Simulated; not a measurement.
**bcc Ba: properties by level of theory**

Reference values: lattice constant a 4.995 Å (measured, low-temperature or extrapolated to 0 K; zero-point anharmonic expansion removed, our sources range from 4.995 to 5.004; as tabulated in Csonka et al. (2009), arXiv:0903.4037); bulk modulus 9.34 GPa (measured, corrected for temperature and zero-point phonon effects, our sources range from 9.34 to 10.6; as tabulated in Levämäki et al. (2014), arXiv:1402.3671).

| level (code) | lattice constant a (Å) | bulk modulus (GPa) |
|---|---|---|
| PBE | 5.021 | 8.70 |
| PBEsol | 4.881 | 9.16 |
| r²SCAN+SOC | 5.070 | 8.41 |
| HSE06 | 5.123 | 7.98 |

Differences from the reference values (errors of the level alone only where the reference is corrected to a static lattice):

```tsv
level	lattice constant a (%)	bulk modulus (%)
PBE	+0.52	-6.9
PBEsol	-2.28	-1.9
r²SCAN+SOC	+1.50	-10.0
HSE06	+2.56	-14.6
```

Nearest: lattice constant a, PBE; bulk modulus, not told apart by this reference.

The program's density-functional and Hartree–Fock values are scalar-relativistic unless marked +SOC, with PAW data made under PBE.

Differences are worked out from the printed values.

The program is an electronic-structure code.
